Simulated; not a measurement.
Q: SnTe (rock salt, Fm-3m) is relaxed with r²SCAN in a plane-wave PAW code. What lattice parameters of the conventional cell result?

A: a = 6.374 Å.

Q: Is it a metal or does it have a gap at this level?

A: A gap of 0.14 eV, direct.

Measured, for comparison: gap (eV) 0.30 [bulk gap, ARPES or transport; 0 K or low temperature; 4 K; as given in Yoichi Ando, Journal of the Physical Society of Japan (2013), arXiv:1304.5693] against 0.14 (no spin–orbit coupling); a (Å) 6.316 [room temperature; as given in Ayanesh Maiti, Ankita Singh, Kartik K. Iyer et al., Applied Physics Letters (2022), arXiv:2109.01420] against 6.374. The calculation is for a static lattice.

The cell was relaxed with r²SCAN under the symmetry of its start. The volume moved by -29 % from the start of the relaxation. Scalar-relativistic: spin–orbit coupling is off unless named, which matters more the heavier the elements.

Potentials: the later of the program's two PAW sets.
